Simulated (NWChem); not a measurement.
**H2CO (formaldehyde) at HF/6-31G(d) (spherical functions)**

We compute a structure relaxation of H2CO (formaldehyde). 

The results are computed with NWChem 7.3.0.

2 further runs of the same task are left out: 2 set aside as unsound or not needed.

## Step 1: The molecule

H2CO: 4 atoms, total charge 0, spin state singlet. As SMILES, `C=O`. Geometry: relaxed at PBE0-D4/def2-TZVP. The run starts from this shape.

Bond lengths: C1–O2 1.195 Å, C1–H3 1.109 Å, C1–H4 1.109 Å. Angles: O2–C1–H3 122.0°, O2–C1–H4 122.0°, H3–C1–H4 116.0°.

## Step 2: A geometry optimisation at HF/6-31G(d) (spherical functions)

File input.nw:

```
start input
title "CH2O"
memory 2200 mb

geometry
  C     -0.002800    -0.002200    -0.003300
  O      0.692000     0.544400     0.801300
  H     -0.544800     0.559700    -0.790500
  H     -0.144300    -1.101900    -0.007500
end

basis spherical bse
  * library 6-31G*
end

scf
  thresh 1e-08
  maxiter 80
  noprint "final vectors analysis"
end

driver
  tight
  maxiter 40
end

task scf optimize
task scf frequencies
```

Started as:

```console
$ nwchem input.nw > input.out
```

What values should one expect? Wanted: total energy at the end; dipole moment; lowest harmonic wavenumber; highest harmonic wavenumber; zero-point energy; ideal-gas entropy at 298.15 K.

Answer, from the run:

Level: HF/6-31G* (spherical functions).

```
                                                 quantity             value
                                  total energy at the end     -113.86569 Eh
                                            dipole moment            2.66 D
                               lowest harmonic wavenumber         1336 cm⁻¹
                              highest harmonic wavenumber         3230 cm⁻¹
                                        zero-point energy       76.6 kJ/mol
ideal-gas entropy at 298.15 K (symmetry number 2 as used)  52.1 cal/(mol K)
```

What this shows: At the final geometry: Bond lengths: C1–O2 1.184 Å, C1–H3 1.092 Å, C1–H4 1.092 Å. Angles: O2–C1–H3 122.1°, O2–C1–H4 122.1°, H3–C1–H4 115.7°. All 6 modes are real, so the shape is a minimum at this level. The optimisation took 6 steps and changed the energy by -0.018 eV. Experiment gives 2.33 D for the dipole moment (NIST CCCBDB), so the computed value is 0.33 D (14 %) too high.

**Sources of the measured values.**

From NIST CCCBDB, for the gas: dipole moment 2.33 D.

Time and hardware: the NWChem run behind this (4 atoms in its input) took 12 s of wall time on one thread of Intel Xeon Platinum 8259CL (Skylake/Cascade Lake). The host was shared with other jobs, which can slow a run.
